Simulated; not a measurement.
Tc, first-principles data

Tc:
```
Tc
1.0
    2.72982     0.00000     0.00000
   -1.36491     2.36409     0.00000
    0.00000     0.00000     4.36831
Tc
2
Direct
  0.33333   0.66667   0.75000
  0.66667   0.33333   0.25000
```

Space group P6_3/mmc (No. 194), hcp (Mg type); conventional cell a = b = 2.730 Å, c = 4.368 Å, α = β = 90.00°, γ = 120.00°.

Method: PBE+D3(BJ) (plane waves, PAW). Structure relaxed to zero pressure with the same functional. Other levels are named where they apply.

**Cell and energy**

```
Quantity              Result
---------------  -----------
Volume per atom     14.10 Å³
Density          11.53 g/cm³
```

**Electronic structure**

```
Property                                                                     Value
------------------------------------  --------------------------------------------
Electronic character                                             metallic (no gap)
Density of states at the Fermi level  0.91 states/eV per atom (mean over ±0.08 eV)
```

**Mechanics**

```
Item                                                                                         Result
--------------------------------------------  -----------------------------------------------------
Bulk modulus (Birch–Murnaghan fit)                                                        3170 kbar
Pressure derivative B′                                                                          4.4
Elastic constants (relaxed ions, GPa)         C11 = 513, C12 = 237, C13 = 197, C33 = 569, C44 = 144
Mechanical stability                                         stable (all eigenvalues of C positive)
Hill bulk and shear moduli                                                          318 and 149 GPa
Young's modulus                                                                             386 GPa
Poisson's ratio                                                                                0.30
Debye temperature from the elastic constants                                                  494 K
```

Measured values beside these (the calculation is for a static lattice, so differences also hold thermal and zero-point effects unless the basis says static lattice):

| quantity | measured | PBE+D3(BJ) | basis and source |
|---|---|---|---|
| B₀ (GPa) | 303 | 317 | static lattice; 0 K; zero-point energy and finite temperature contributions removed; as given in Vázquez-Parga, Fernández-Martínez, Viñes, J. Chem. Theory Comput. (2023), doi:10.1021/acs.jctc.3c00612 |

The PBE+D3(BJ) relaxation kept the symmetry of its start. No spin polarisation was allowed. The pairwise dispersion correction was not fitted to metals. As this level gives no gap, shear constants depend on the k-mesh and smearing (Fermi–Dirac, 0.1 eV here). Axis ratios of metals converge slowly with the k-mesh, so a and c are less sure than the volume. Scalar-relativistic: spin–orbit coupling is off unless named, which matters more the heavier the elements.

Potentials: the later of the program's two PAW sets.
